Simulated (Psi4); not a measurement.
# wB97M-V/cc-pVTZ run of CS (carbon monosulfide)

Aim: the vertical singlet–triplet gap of CS (carbon monosulfide) at wB97M-V/cc-pVTZ, from 2 runs. Input form: a Python script.

Program for the calculation: Psi4 1.11.

2 further runs of the same task are left out: 2 set aside as unsound or not needed.

**The experiment to reproduce.**

From NIST CCCBDB, for the gas: dipole moment 1.98 D.

The results are compared with them further down.

### 1 Starting point

CS: 2 atoms, total charge 0, spin state singlet. SMILES: `[C-]#[S+]`. Geometry: the measured bond length.

Bond lengths: C1–S2 1.535 Å.

### 2 A single-point energy at wB97M-V/cc-pVTZ

File calc.py:

```python
import psi4

psi4.set_memory('1600 MB')
psi4.set_num_threads(1)
psi4.set_output_file('run.log', False)

geom = psi4.geometry("""
0 1
C      0.000000     0.000000     0.000000
S      0.000000     0.000000     1.534941
symmetry c1
""")

options = {'puream': True, 'e_convergence': 1e-09, 'd_convergence': 1e-08, 'scf_type': 'pk', 'dft_radial_points': 99, 'dft_spherical_points': 590}
psi4.set_options(options)

E = psi4.energy('wb97m-v/cc-pVTZ')
print(f'total energy {E:.8f} hartree = {E * 27.211386:.5f} eV')
for k, v in sorted(psi4.core.scalar_variables().items()):
    print(f'{k:45s} {v:18.10f}')
```

On the command line:

```bash
$ python calc.py
```

run.log:

```text
[...]
  Running in c1 symmetry.
[...]
  Nuclear repulsion =   33.096394079199136
[...]
  Multiplicity = 1
[...]
  Nalpha       = 11
  Nbeta        = 11
[...]
    Number of basis functions: 64
[...]
   @RKS iter   1:  -436.17245238331549   -5.11663e-01   4.39887e-03 ADIIS/DIIS
[...]
   @RKS iter  10:  -436.21385062914283   -1.47793e-12   2.62627e-09 DIIS
[...]
    Orbital Energies [Eh]
    ---------------------
    Doubly Occupied:
       1A    -89.249572     2A    -10.445517     3A     -8.168533
       4A     -6.074930     5A     -6.074930     6A     -6.074121
       7A     -0.955314     8A     -0.627630     9A     -0.448625
      10A     -0.448625    11A     -0.412146
[...]
  @RKS Final Energy:  -436.21385062914283
   => Energetics <=
    Nuclear Repulsion Energy =             33.0963940791991362
    One-Electron Energy =                -665.9058754711008987
    Two-Electron Energy =                 220.0649283654895498
    DFT Exchange-Correlation Energy =     -23.5613608174389917
    Empirical Dispersion Energy =           0.0000000000000000
    VV10 Nonlocal Energy =                  0.0920632147083243
    Total Energy =                       -436.2138506291428257
[...]
 Multipole Moments:
 ------------------------------------------------------------------------------------
     Multipole            Electronic (a.u.)      Nuclear  (a.u.)        Total (a.u.)
 ------------------------------------------------------------------------------------
 L = 1.  Multiply by 2.5417464519 to convert [e a0] to [Debye]
 Dipole X            :          0.0000000            0.0000000            0.0000000
 Dipole Y            :         -0.0000000            0.0000000           -0.0000000
 Dipole Z            :          0.7187261            0.0110540            0.7297801
 Magnitude           :                                                    0.7297801
[...]
```

Standard output:

```text
total energy -436.21385063 hartree = -11869.98347 eV
CURRENT ENERGY                                   -436.2138506291
CURRENT REFERENCE ENERGY                         -436.2138506291
DD SOLVATION ENERGY                                 0.0000000000
DFT FUNCTIONAL TOTAL ENERGY                      -436.2138506291
DFT TOTAL ENERGY                                 -436.2138506291
DFT VV10 ENERGY                                     0.0920632147
DFT XC ENERGY                                     -23.5613608174
GRID ELECTRONS ALPHA                               10.9999999776
GRID ELECTRONS BETA                                10.9999999776
GRID ELECTRONS TOTAL                               21.9999999551
NUCLEAR REPULSION ENERGY                           33.0963940792
ONE-ELECTRON ENERGY                              -665.9058754711
PCM POLARIZATION ENERGY                             0.0000000000
PE ENERGY                                           0.0000000000
SCF ITERATION ENERGY                             -436.2138506291
SCF ITERATIONS                                     10.0000000000
SCF TOTAL ENERGY                                 -436.2138506291
TWO-ELECTRON ENERGY                               220.0649283655
XC GRID RADIAL POINTS                              99.0000000000
XC GRID SPHERICAL POINTS                          590.0000000000
XC GRID TOTAL POINTS                           108494.0000000000
```

Run time: 32 s. Hardware: 1 thread of Intel Xeon Platinum 8259CL at 2.50GHz (Skylake/Cascade Lake), shared host; peak memory 0.95 GiB.

### 3 The triplet

File calc.py:

```python
import psi4

psi4.set_memory(1600000000)
psi4.set_num_threads(1)
psi4.core.set_output_file('run.log', False)

molecule = psi4.geometry("""
0 3
C      0.000000     0.000000     0.000000
S      0.000000     0.000000     1.534941
units angstrom
symmetry c1
""")

psi4.set_options({
    'basis': 'cc-pVTZ',
    'reference': 'uks',
    'puream': True,
    'e_convergence': 1e-09,
    'd_convergence': 1e-08,
    'scf_type': 'pk',
    'dft_radial_points': 99,
    'dft_spherical_points': 590,
    'maxiter': 100,
})

e_tot = psi4.energy('WB97M-V')
print('E =', round(e_tot, 9))
```

On the command line:

```bash
$ python calc.py
```

run.log:

```text
[...]
  Running in c1 symmetry.
[...]
  Nuclear repulsion =   33.096394079199136
[...]
  Multiplicity = 3
[...]
  Nalpha       = 12
  Nbeta        = 10
[...]
    Number of basis functions: 64
[...]
   @UKS iter   1:  -436.05466031408969   -3.93871e-01   3.57468e-03 DIIS/ADIIS
[...]
   @UKS iter  14:  -436.08259468697014   -2.44427e-12   3.82368e-09 DIIS
[...]
   @S^2 Observed:                2.028908549E+00
[...]
    Orbital Energies [Eh]
    ---------------------
    Alpha Occupied:
       1A    -89.247325     2A    -10.459130     3A     -8.161739
       4A     -6.072751     5A     -6.067797     6A     -6.066060
       7A     -0.957380     8A     -0.651100     9A     -0.483695
      10A     -0.473693    11A     -0.452922    12A     -0.269221
    Alpha Virtual:
      13A     -0.019523    14A      0.163373    15A      0.291058
      16A      0.334857    17A      0.339986    18A      0.359937
      19A      0.420452    20A      0.423146    21A      0.423930
      22A      0.423958    23A      0.437436    24A      0.517226
      25A      0.525317    26A      0.672244    27A      0.788489
[...]
  @UKS Final Energy:  -436.08259468697014
   => Energetics <=
    Nuclear Repulsion Energy =             33.0963940791991362
    One-Electron Energy =                -665.8518823953113497
    Two-Electron Energy =                 220.1547019489162267
    DFT Exchange-Correlation Energy =     -23.5737785569103053
    Empirical Dispersion Energy =           0.0000000000000000
    VV10 Nonlocal Energy =                  0.0919702371361374
    Total Energy =                       -436.0825946869701397
[...]
 Multipole Moments:
 ------------------------------------------------------------------------------------
     Multipole            Electronic (a.u.)      Nuclear  (a.u.)        Total (a.u.)
 ------------------------------------------------------------------------------------
 L = 1.  Multiply by 2.5417464519 to convert [e a0] to [Debye]
 Dipole X            :          0.0000000            0.0000000            0.0000000
 Dipole Y            :          0.0000000            0.0000000            0.0000000
 Dipole Z            :         -0.0191039            0.0110540           -0.0080500
 Magnitude           :                                                    0.0080500
[...]
```

On the terminal:

```text
E = -436.082594687
```

It took 47 s on 1 thread of Intel Xeon Platinum 8259CL at 2.50GHz (Skylake/Cascade Lake), shared host; peak memory 0.94 GiB.

### 4 Results

Level: wB97M-V/cc-pVTZ.

```
                                        quantity          value
                           singlet: total energy  -436.21385 Eh
                          singlet: dipole moment         1.85 D
                            singlet: HOMO energy      -11.22 eV
                            singlet: LUMO energy        0.10 eV
                          singlet: HOMO–LUMO gap       11.31 eV
                           triplet: total energy  -436.08259 Eh
                          triplet: dipole moment         0.02 D
     triplet: HOMO energy (highest over α and β)       -7.33 eV
      triplet: LUMO energy (lowest over α and β)       -3.14 eV
                                   triplet: ⟨S²⟩          2.029
vertical energy of the triplet above the singlet       3.572 eV
```

What this shows: At this shape the triplet lies 3.57 eV (82 kcal/mol) above the singlet. At wB97M-V/cc-pVTZ: The measured dipole moment is 1.98 D (NIST CCCBDB); the computed value is 0.13 D (6 %) too low.
